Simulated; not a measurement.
Ba (bcc (W type), Im-3m) at seven volumes, DFT-LDA with PAW potentials, shape and atoms relaxed at each. One row is withheld.

| V (Å³/atom) | P (GPa) |
|---|---|
| 49.023 | 1.05 |
| 50.639 | 0.65 |
| 52.255 | ? |
| 53.871 | -0.05 |
| 55.488 | -0.33 |
| 57.104 | -0.59 |
| 58.720 | -0.81 |

Fit the shown pressures and predict the withheld one.

P = (3/2)B₀(x^(7/2) − x^(5/2))[1 + (3/4)(B′ − 4)(x − 1)] with x = (V₀/V)^(2/3). Least squares on the six rows gives V₀ = 53.635 Å³/atom, B₀ = 10.3 GPa, B′ = 2.96. At V = 52.255, x = 1.0175 and P = 0.28 GPa. The run itself gave 0.28 GPa.

The cell was relaxed with LDA under the symmetry of its start. The volume lies 14 % below the measured one (static lattice; 0 K; as given in Gábor I. Csonka, John P. Perdew, Adrienn Ruzsinszky et al., Physical Review B (2009), arXiv:0903.4037). Spin–orbit coupling is left out wherever it is not named.

Potentials: the later of the program's two PAW sets.
